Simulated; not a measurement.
# SiH₄ (singlet): one geometry, many settings at distance H1–H2 along a hydrogen transfer = 1.294 Å

Aim: run SiH₄ (singlet) at one geometry under a spread of methods and options, and see what each costs and gives.

Method: the settings change from run to run; program: unnamed code, Gaussian basis.

8 further runs of the same task are left out: 1 for a mislabelled method, 5 that didn't finish, 2 set aside as unsound or not needed.

## (1) The system

The geometry derives from fragments relaxed apart (PBE0/def2-TZVP) and kept rigid, so it is no stationary point. A hydrogen atom is moved between rigid fragments.

5 atoms, charge 0, spin multiplicity 1.

Atoms are counted from 1 here; the program's logs count them from 0.

Bond lengths: H2–Si3 1.531 Å, Si3–H4 1.526 Å, Si3–H5 1.526 Å. Angles: H2–Si3–H4 113.7°, H2–Si3–H5 113.7°, H4–Si3–H5 91.2°.

## (2) NEVPT4(SD)(6,3)/6-31G

Input file in.yaml:

```yaml
crystal:
  periodic: [false, false, false]
  atoms:
    - {symbol: H, position_ang: [-2.726719, 0.054876, 0.000000]}
    - {symbol: H, position_ang: [-1.432719, 0.054876, 0.000000]}
    - {symbol: Si, position_ang: [0.098281, 0.054876, 0.000000]}
    - {symbol: H, position_ang: [0.710461, -0.819409, 1.090012]}
    - {symbol: H, position_ang: [0.710461, -0.819409, -1.090012]}
basis:
  gaussian: {orbitals: 6-31G}
correlation: {method: fic_nevpt4_sd, electrons: outside_noble_gas, active_space: {window: {electrons: 6, orbitals: 3}}}
```

Started as:

```sh
dft run in.yaml --threads 1 --pin off --events-out ev --progress --plain --max-ram 2393MiB
```

Output:

```text
Functional definition: HF
  name "HF"
  cite "Fock, Z. Phys. 61, 126 (1930) doi:10.1007/BF01340294"
  parent pbe
  exchange = exact_x
  correlation = 0
268 factors; integrals over basis functions are off by at most 5.0e-4 eV
mean field evaluation 1: about -7917.8206 eV, gradient 6.9e0 eV
mean field evaluation 2: about -7917.8223 eV, gradient 6.9e0 eV
mean field evaluation 4: about -7918.1335 eV, gradient 4.1e-1 eV
mean field evaluation 8: about -7918.1352 eV, gradient 9.7e-7 eV
mean field -7918.13515003 eV, -290.9860996590 hartree, gradient 1.6e-6 eV, S^2 0.000000; 0 other end points of the search recorded, 0 dependent functions left out; unrestricted orbitals would lower it
reference -7918.13515003 eV, -290.9860996590 hartree; 9, 9 occupied and 12, 12 virtual orbitals, 268 factors
state -7918.13515003 eV, -290.9860996590 hartree
state -7918.13515003 eV, -290.9860996590 hartree; corrected -7921.12617147 eV, -291.0960176692 hartree
WARN: 3 active orbitals are nearly empty or full. The corrections depend on them more than the energy does, and are more stable in an active space without them
Total energy: -7921.12617147 eV, -291.0960176692 hartree
```

Wall time 0.3 s (1 thread of Intel Xeon 6975P-C, shared host).

From the report: 1 determinant; active occupations 2.00, 2.00, 2.00. The report marks this result as in doubt.

## (3) BCCD(T) on UHF/STO-3G

in.yaml, as its differences from that of step 2:

```diff
@@ -9,3 +9,5 @@
 basis:
-  gaussian: {orbitals: 6-31G}
-correlation: {method: fic_nevpt4_sd, electrons: outside_noble_gas, active_space: {window: {electrons: 6, orbitals: 3}}}
+  gaussian: {orbitals: STO-3G, point_charges: [{charge: 1.00, position_ang: [5.218, 0.023, 0.781]}]}
+magnetization: {spin_polarized: true, initial_magnetization: 0}
+correlation: {method: bccd_t, electrons: all}
+accuracy: high
```

Same command.

Output:

```text
Functional definition: HF
  name "HF"
  cite "Fock, Z. Phys. 61, 126 (1930) doi:10.1007/BF01340294"
  parent pbe
  exchange = exact_x
  correlation = 0
200 factors; integrals over basis functions are off by at most 2.1e-8 eV
mean field evaluation 1: about -7826.0208 eV, gradient 8.4e0 eV
mean field evaluation 2: about -7826.0369 eV, gradient 8.3e0 eV
mean field evaluation 4: about -7826.8821 eV, gradient 7.3e-1 eV
mean field evaluation 8: about -7826.8972 eV, gradient 1.6e-3 eV
mean field evaluation 16: about -7829.0504 eV, gradient 5.0e-1 eV
mean field evaluation 32: about -7829.0437 eV, gradient 8.9e-4 eV
mean field evaluation 64: about -7829.0437 eV, gradient 3.5e-3 eV
mean field evaluation 96: about -7825.0810 eV, gradient 4.0e-3 eV
mean field -7829.04368726 eV, -287.7120487902 hartree, gradient 2.5e-8 eV, S^2 0.938407; 4 other end points of the search recorded, 0 dependent functions left out
reference -7829.04368726 eV, -287.7120487902 hartree; 9, 9 occupied and 4, 4 virtual orbitals, 200 factors
second order -1.10212385 eV of doubles, -0.00000000 eV of singles
cycle   1  -1.45966269 eV  change   -3.6e-1 eV  update   5.5e-2
cycle   2  -1.69534156 eV  change   -2.4e-1 eV  update   2.6e-2
cycle   3  -1.71409060 eV  change   -1.9e-2 eV  update   1.1e-2
cycle   4  -1.72884162 eV  change   -1.5e-2 eV  update   7.9e-3
cycle   5  -1.73270499 eV  change   -3.9e-3 eV  update   6.6e-3
cycle   6  -1.73900538 eV  change   -6.3e-3 eV  update   5.9e-3
cycle   7  -1.75223947 eV  change   -1.3e-2 eV  update   5.3e-3
cycle   8  -1.76148831 eV  change   -9.2e-3 eV  update   4.8e-3
cycle   9  -1.76961150 eV  change   -8.1e-3 eV  update   4.5e-3
cycle  10  -1.83435609 eV  change   -6.5e-2 eV  update   3.4e-3
cycle  11  -1.84494793 eV  change   -1.1e-2 eV  update   1.4e-2
cycle  12  -1.84009451 eV  change    4.9e-3 eV  update   1.6e-2
cycle  13  -1.78386306 eV  change    5.6e-2 eV  update   1.4e-2
cycle  14  -1.81574639 eV  change   -3.2e-2 eV  update   1.7e-3
cycle  15  -1.79573424 eV  change    2.0e-2 eV  update   6.4e-3
cycle  16  -1.78400548 eV  change    1.2e-2 eV  update   2.5e-3
cycle  17  -1.78286542 eV  change    1.1e-3 eV  update   3.1e-4
cycle  18  -1.78388984 eV  change   -1.0e-3 eV  update   4.2e-5
cycle  19  -1.78296232 eV  change    9.3e-4 eV  update   1.5e-4
cycle  20  -1.78318663 eV  change   -2.2e-4 eV  update   1.8e-5
cycle  21  -1.78298050 eV  change    2.1e-4 eV  update   2.3e-5
cycle  22  -1.78304363 eV  change   -6.3e-5 eV  update   1.3e-5
cycle  23  -1.78304891 eV  change   -5.3e-6 eV  update   1.1e-6
cycle  24  -1.78304886 eV  change    4.9e-8 eV  update   1.2e-7
cycle  25  -1.78304923 eV  change   -3.7e-7 eV  update   8.7e-8
cycle  26  -1.78304917 eV  change    5.7e-8 eV  update   5.2e-8
cycle  27  -1.78304914 eV  change    2.8e-8 eV  update   4.2e-8
cycle  28  -1.78304910 eV  change    3.9e-8 eV  update   7.3e-8
cycle  29  -1.78304915 eV  change   -4.8e-8 eV  update   3.7e-8
cycle  30  -1.78304919 eV  change   -3.4e-8 eV  update   2.3e-8
cycle  31  -1.78304920 eV  change   -1.1e-8 eV  update   1.8e-8
cycle  32  -1.78304921 eV  change   -1.6e-8 eV  update   1.4e-8
cycle  33  -1.78304924 eV  change   -3.0e-8 eV  update   8.1e-9
cycle  34  -1.78304926 eV  change   -1.8e-8 eV  update   4.0e-9
cycle  35  -1.78304926 eV  change  -9.6e-11 eV  update   1.8e-9
perturbative correction -0.05709120 eV, -0.0020980628 hartree
WARN: the results are in doubt because among natural orbitals full CI differs from the method by -0.082 eV
Total energy: -7830.88382771 eV, -287.7796727048 hartree
In doubt: among natural orbitals full CI differs from the method by -0.082 eV
```

Wall time 0.33 s (1 thread of Intel Xeon 6975P-C, shared host).

From the report: ⟨S²⟩ of the determinant 0.938 (pure singlet: 0.00); correlation -1.8401 eV; largest double amplitude 0.29. The determinant is far from a pure spin state, so its energy mixes those of several spin states (harmless only where they are near-degenerate, as at dissociation). The program marks this result as in doubt; its last lines say why.

## (4) CCSDT(Q)/B on RHF/6-31G

in.yaml, as its differences from that of step 3:

```diff
@@ -9,5 +9,5 @@
 basis:
-  gaussian: {orbitals: STO-3G, point_charges: [{charge: 1.00, position_ang: [5.218, 0.023, 0.781]}]}
-magnetization: {spin_polarized: true, initial_magnetization: 0}
-correlation: {method: bccd_t, electrons: all}
-accuracy: high
+  gaussian: {orbitals: 6-31G, fitting: {mean_field: def2-universal-jkfit}}
+magnetization: {spin_polarized: false}
+correlation: {method: ccsdt_q_b, electrons: outside_noble_gas}
+output: {forces: true}
```

The command is unchanged.

Output, cut to the lines that bear on the results:

```text
Functional definition: HF
  name "HF"
  cite "Fock, Z. Phys. 61, 126 (1930) doi:10.1007/BF01340294"
  parent pbe
[...]
200 factors; integrals over basis functions are off by at most 1.1e-1 eV
[...]
mean field -7918.13549244 eV, -290.9861122420 hartree, gradient 8.9e-7 eV, S^2 0.000000; 0 other end points of the search recorded, 0 dependent functions left out; unrestricted orbitals would lower it
[...]
unrestricted determinant -7919.71245142 eV, -291.0440644157 hartree, S^2 0.9373
5 core orbitals not correlated: weight in the atoms' cores, before any rotation towards them, 1.000 or more for the frozen orbitals, at most 0.000 for the correlated occupied ones
reference -7918.13549244 eV, -290.9861122420 hartree; 4, 4 occupied and 12, 12 virtual orbitals, 200 factors
second order -2.27846822 eV of doubles, -0.00000000 eV of singles
cycle   1  -2.90760826 eV  change   -6.3e-1 eV  update   1.2e-1
[...]
cycle  15  -3.76340893 eV  change    9.2e-8 eV  update   4.8e-7
perturbative correction -0.00538362 eV, -0.0001978445 hartree
[...]
Total energy: -7921.90428499 eV, -291.1246128138 hartree
Atom 0 at    -2.726719     0.054876     0.000000 Å, force     0.232267    -0.344242    -0.000000 eV/Å
Atom 1 at    -1.432719     0.054876     0.000000 Å, force    -1.328451     0.536097     0.000000 eV/Å
Atom 2 at     0.098281     0.054876     0.000000 Å, force     1.405267    -0.385441     0.000000 eV/Å
Atom 3 at     0.710461    -0.819409     1.090012 Å, force    -0.154542     0.096793     0.590549 eV/Å
Atom 4 at     0.710461    -0.819409    -1.090012 Å, force    -0.154542     0.096793    -0.590549 eV/Å
Dipole moment:     0.049196     0.064511    -0.000000 e Å
```

Run time: 1 s. Hardware: 1 thread of Intel Xeon 6975P-C, shared host.

From the report: correlation -3.7688 eV; T1 0.043; largest double amplitude 0.48.

## (5) MRCISD+Q(4,5)/6-31G

in.yaml, as its differences from that of step 4:

```diff
@@ -9,5 +9,4 @@
 basis:
-  gaussian: {orbitals: 6-31G, fitting: {mean_field: def2-universal-jkfit}}
-magnetization: {spin_polarized: false}
-correlation: {method: ccsdt_q_b, electrons: outside_noble_gas}
-output: {forces: true}
+  gaussian: {orbitals: 6-31G}
+correlation: {method: fic_mrcisd_q, electrons: all, active_space: {window: {electrons: 4, orbitals: 5}}}
+scf: {lower_state_search: off}
```

Same command.

Output, cut to the lines that bear on the results:

```text
Functional definition: HF
  name "HF"
  cite "Fock, Z. Phys. 61, 126 (1930) doi:10.1007/BF01340294"
  parent pbe
[...]
268 factors; integrals over basis functions are off by at most 5.0e-4 eV
[...]
mean field -7918.13515003 eV, -290.9860996590 hartree, gradient 1.6e-6 eV, S^2 0.000000; 0 other end points of the search recorded, 0 dependent functions left out
reference -7918.13515003 eV, -290.9860996590 hartree; 9, 9 occupied and 12, 12 virtual orbitals, 268 factors
state -7920.36489023 eV, -291.0680411000 hartree
contracted CI cycle   1: correlation 0.00000000 eV, 0.0000000000 hartree, residual 9.33e0 eV
contracted CI cycle   2: correlation -1.48388114 eV, -0.0545316260 hartree, residual 2.23e0 eV
contracted CI cycle   3: correlation -1.56095239 eV, -0.0573639422 hartree, residual 6.24e-1 eV
contracted CI cycle   4: correlation -1.56836852 eV, -0.0576364800 hartree, residual 1.92e-1 eV
contracted CI cycle   5: correlation -1.56914588 eV, -0.0576650476 hartree, residual 7.76e-2 eV
contracted CI cycle   6: correlation -1.56926214 eV, -0.0576693201 hartree, residual 2.71e-2 eV
contracted CI cycle   7: correlation -1.56927775 eV, -0.0576698935 hartree, residual 1.11e-2 eV
contracted CI cycle   8: correlation -1.56928004 eV, -0.0576699777 hartree, residual 4.09e-3 eV
contracted CI cycle   9: correlation -1.56928033 eV, -0.0576699884 hartree, residual 1.46e-3 eV
state -7920.36489023 eV, -291.0680411000 hartree; corrected -7922.00243799 eV, -291.1282198701 hartree
Total energy: -7922.00243799 eV, -291.1282198701 hartree
Checks for a lower state left out: stability, starts, cluster_reference, orbital_swaps, neighbouring_geometries, increment
```

Run time: 0.39 s. Hardware: 1 thread of Intel Xeon 6975P-C, shared host.

From the report: 100 determinants; active occupations 1.97, 1.55, 0.45, 0.03, 0.00.

## (6) CCSD(T)/6-31G

in.yaml, as its differences from that of step 5:

```diff
@@ -10,3 +10,4 @@
   gaussian: {orbitals: 6-31G}
-correlation: {method: fic_mrcisd_q, electrons: all, active_space: {window: {electrons: 4, orbitals: 5}}}
-scf: {lower_state_search: off}
+magnetization: {spin_polarized: false}
+hamiltonian: {xc: {name: B3LYP}}
+correlation: {method: ccsd_t, electrons: outside_noble_gas}
```

Same command.

Output, cut to the lines that bear on the results:

```text
Functional definition: B3LYP
  name "B3LYP"
  cite "Stephens, Devlin, Chabalowski & Frisch, J. Phys. Chem. 98, 11623 (1994) doi:10.1021/j100096a001"
  cite "Becke, Phys. Rev. A 38, 3098 (1988) doi:10.1103/PhysRevA.38.3098"
  cite "Lee, Yang & Parr, Phys. Rev. B 37, 785 (1988) doi:10.1103/PhysRevB.37.785"
  cite "Vosko, Wilk & Nusair, Can. J. Phys. 58, 1200 (1980) doi:10.1139/p80-159"
[...]
268 factors; integrals over basis functions are off by at most 5.0e-4 eV
[...]
mean field -7937.48389875 eV, -291.6971530591 hartree, gradient 2.1e-7 eV, S^2 0.000000; 0 other end points of the search recorded, 0 dependent functions left out; unrestricted orbitals would lower it
unrestricted determinant -7919.71260612 eV, -291.0440701008 hartree, S^2 0.9374
5 core orbitals not correlated: weight in the atoms' cores, before any rotation towards them, 1.000 or more for the frozen orbitals, at most 0.000 for the correlated occupied ones
reference -7917.86738779 eV, -290.9762595779 hartree; 4, 4 occupied and 12, 12 virtual orbitals, 268 factors
second order -2.55330815 eV of doubles, -0.17337216 eV of singles
cycle   1  -3.22393221 eV  change   -5.6e-1 eV  update   1.1e-1
[...]
cycle  12  -3.82851670 eV  change   -2.3e-6 eV  update   1.8e-6
perturbative correction -0.13071690 eV, -0.0048037575 hartree
WARN: these amplitudes may be one of several solutions (largest doubles amplitude 0.44, level shift 0.35 eV)
Total energy: -7921.82662139 eV, -291.1217587291 hartree
```

It took 0.39 s on 1 thread of Intel Xeon 6975P-C, shared host.

From the report: correlation -3.9592 eV; T1 0.020; largest double amplitude 0.44. The orbitals are Kohn-Sham ones, so correlation energy and T1 don't compare with those on Hartree-Fock orbitals. The report flags that the cluster equations may have other roots.

## (7) BCCD(T) on RHF/cc-pVDZ

in.yaml, as its differences from that of step 6:

```diff
@@ -9,5 +9,6 @@
 basis:
-  gaussian: {orbitals: 6-31G}
+  gaussian: {orbitals: cc-pVDZ}
 magnetization: {spin_polarized: false}
-hamiltonian: {xc: {name: B3LYP}}
-correlation: {method: ccsd_t, electrons: outside_noble_gas}
+correlation: {method: bccd_t, electrons: valence, diis_vectors: 4}
+scf: {lower_state_search: off}
+output: {forces: true}
```

Launched as before.

Output, cut to the lines that bear on the results:

```text
Functional definition: HF
  name "HF"
  cite "Fock, Z. Phys. 61, 126 (1930) doi:10.1007/BF01340294"
  parent pbe
[...]
357 factors; integrals over basis functions are off by at most 1.2e-3 eV
[...]
mean field -7919.66969834 eV, -291.0424932691 hartree, gradient 1.2e-6 eV, S^2 0.000000; 0 other end points of the search recorded, 0 dependent functions left out; unrestricted orbitals would lower it
5 core orbitals not correlated: weight in the atoms' cores, before any rotation towards them, 1.000 or more for the frozen orbitals, at most 0.000 for the correlated occupied ones
reference -7919.66969834 eV, -291.0424932691 hartree; 4, 4 occupied and 29, 29 virtual orbitals, 357 factors
second order -3.84594410 eV of doubles, -0.00000000 eV of singles
cycle   1  -4.61932692 eV  change   -7.7e-1 eV  update   1.1e-1
[...]
cycle  16  -5.17037773 eV  change   -2.2e-6 eV  update   1.1e-6
perturbative correction -0.25027479 eV, -0.0091974289 hartree
[...]
Total energy: -7925.09035086 eV, -291.2416985748 hartree
Atom 0 at    -2.726719     0.054876     0.000000 Å, force     0.612409    -0.355844    -0.000000 eV/Å
Atom 1 at    -1.432719     0.054876     0.000000 Å, force    -1.472103     0.528434    -0.000000 eV/Å
Atom 2 at     0.098281     0.054876     0.000000 Å, force     1.584499    -0.887178    -0.000000 eV/Å
Atom 3 at     0.710461    -0.819409     1.090012 Å, force    -0.362403     0.357294     0.227228 eV/Å
Atom 4 at     0.710461    -0.819409    -1.090012 Å, force    -0.362403     0.357294    -0.227228 eV/Å
Dipole moment:     0.042775     0.086956     0.000000 e Å
Checks for a lower state left out: starts, cluster_reference, orbital_swaps, neighbouring_geometries, increment
```

Run time: 0.6 s. Hardware: 1 thread of Intel Xeon 6975P-C, shared host.

From the report: correlation -5.4207 eV; largest double amplitude 0.38.

## (8) BCCD on RHF/6-31G

in.yaml, as its differences from that of step 7:

```diff
@@ -9,6 +9,6 @@
 basis:
-  gaussian: {orbitals: cc-pVDZ}
+  gaussian: {orbitals: 6-31G}
 magnetization: {spin_polarized: false}
-correlation: {method: bccd_t, electrons: valence, diis_vectors: 4}
-scf: {lower_state_search: off}
+correlation: {method: bccd, electrons: outside_noble_gas}
+scf: {omitted_lower_state_checks: [cluster_reference]}
 output: {forces: true}
```

Same command.

Output, cut to the lines that bear on the results:

```text
Functional definition: HF
  name "HF"
  cite "Fock, Z. Phys. 61, 126 (1930) doi:10.1007/BF01340294"
  parent pbe
[...]
268 factors; integrals over basis functions are off by at most 5.0e-4 eV
[...]
mean field -7918.13515003 eV, -290.9860996590 hartree, gradient 1.6e-6 eV, S^2 0.000000; 0 other end points of the search recorded, 0 dependent functions left out; unrestricted orbitals would lower it
5 core orbitals not correlated: weight in the atoms' cores, before any rotation towards them, 1.000 or more for the frozen orbitals, at most 0.000 for the correlated occupied ones
reference -7918.13515003 eV, -290.9860996590 hartree; 4, 4 occupied and 12, 12 virtual orbitals, 268 factors
second order -2.28159228 eV of doubles, -0.00000000 eV of singles
cycle   1  -2.93842832 eV  change   -6.6e-1 eV  update   1.2e-1
[...]
cycle  13  -3.60236743 eV  change    3.0e-7 eV  update   1.6e-6
WARN: the results are in doubt because among natural orbitals full CI differs from the method by -0.086 eV
[...]
Total energy: -7921.73751746 eV, -291.1184842201 hartree
Atom 0 at    -2.726719     0.054876     0.000000 Å, force     0.489644    -0.383571    -0.000000 eV/Å
Atom 1 at    -1.432719     0.054876     0.000000 Å, force    -1.654770     0.588229    -0.000000 eV/Å
Atom 2 at     0.098281     0.054876     0.000000 Å, force     1.501734    -0.386435     0.000000 eV/Å
Atom 3 at     0.710461    -0.819409     1.090012 Å, force    -0.168304     0.090889     0.562431 eV/Å
Atom 4 at     0.710461    -0.819409    -1.090012 Å, force    -0.168304     0.090889    -0.562431 eV/Å
Dipole moment:     0.051172     0.060123    -0.000000 e Å
In doubt: among natural orbitals full CI differs from the method by -0.086 eV
Checks for a lower state left out: cluster_reference
```

It took 0.3 s on 1 thread of Intel Xeon 6975P-C, shared host.

From the report: correlation -3.6024 eV; largest double amplitude 0.44. Mind the lines of doubt at the end of the log.

## (9) CCSDTQ on RHF/6-31G

in.yaml, as its differences from that of step 8:

```diff
@@ -11,4 +11,3 @@
 magnetization: {spin_polarized: false}
-correlation: {method: bccd, electrons: outside_noble_gas}
-scf: {omitted_lower_state_checks: [cluster_reference]}
-output: {forces: true}
+correlation: {method: ccsdtq, electrons: outside_noble_gas}
+accuracy: high
```

Launched as before.

Output, cut to the lines that bear on the results:

```text
Functional definition: HF
  name "HF"
  cite "Fock, Z. Phys. 61, 126 (1930) doi:10.1007/BF01340294"
  parent pbe
[...]
469 factors; integrals over basis functions are off by at most 4.8e-9 eV
[...]
mean field -7918.13521398 eV, -290.9861020091 hartree, gradient 1.6e-8 eV, S^2 0.000000; 0 other end points of the search recorded, 0 dependent functions left out; unrestricted orbitals would lower it
unrestricted determinant -7919.71269364 eV, -291.0440733173 hartree, S^2 0.9374
5 core orbitals not correlated: weight in the atoms' cores, before any rotation towards them, 1.000 or more for the frozen orbitals, at most 0.000 for the correlated occupied ones
reference -7918.13521398 eV, -290.9861020091 hartree; 4, 4 occupied and 12, 12 virtual orbitals, 469 factors
second order -2.28163453 eV of doubles, -0.00000000 eV of singles
cycle   1  -2.90786181 eV  change   -6.3e-1 eV  update   1.2e-1
[...]
cycle  29  -3.76914341 eV  change  -2.9e-11 eV  update  1.3e-10
Total energy: -7921.90435739 eV, -291.1246154746 hartree
```

Run time: 4.2 s. Hardware: 1 thread of Intel Xeon 6975P-C, shared host.

From the report: correlation -3.7691 eV; T1 0.043; largest double amplitude 0.48.

## (10) The runs in one table

Where basis and cores are those of an earlier FCI/6-31G run (-7921.9045 eV), and the state is the same kind, the miss against it is given. † marks a result that the program doubts.

```tsv
level	correlated	functions	energy (eV)	from FCI (meV)	time
NEVPT4(SD)(6,3)/6-31G †	outside noble gas	21	-7921.1262	778.3	0.3 s
BCCD(T) on UHF/STO-3G (beside a point charge) †	all	13	-7830.8838		0.33 s
CCSDT(Q)/B on RHF/6-31G	outside noble gas	21	-7921.9043	0.2	1 s
MRCISD+Q(4,5)/6-31G	all	21	-7922.0024		0.39 s
CCSD(T)/6-31G (on B3LYP orbitals) †	outside noble gas	21	-7921.8266	77.9	0.39 s
BCCD(T) on RHF/cc-pVDZ	valence	38	-7925.0904		0.6 s
BCCD on RHF/6-31G †	outside noble gas	21	-7921.7375	167.0	0.3 s
CCSDTQ on RHF/6-31G	outside noble gas	21	-7921.9044	0.2	4.2 s
```

## (11) What came out

```
quantity                           value
    runs                               8
quickest  NEVPT4(SD)(6,3)/6-31G †, 0.3 s
 slowest      CCSDTQ on RHF/6-31G, 4.2 s
```

What this shows: Total energies in different bases, with other cores or another treatment of relativity can't be set against each other. CCSDTQ on RHF/6-31G took 14 times as long as NEVPT4(SD)(6,3)/6-31G †; the jobs differ in more than the method. Among the correlated runs with a miss given, it spans +0 to +778 meV. Cores frozen from Kohn-Sham orbitals shift the total energy.
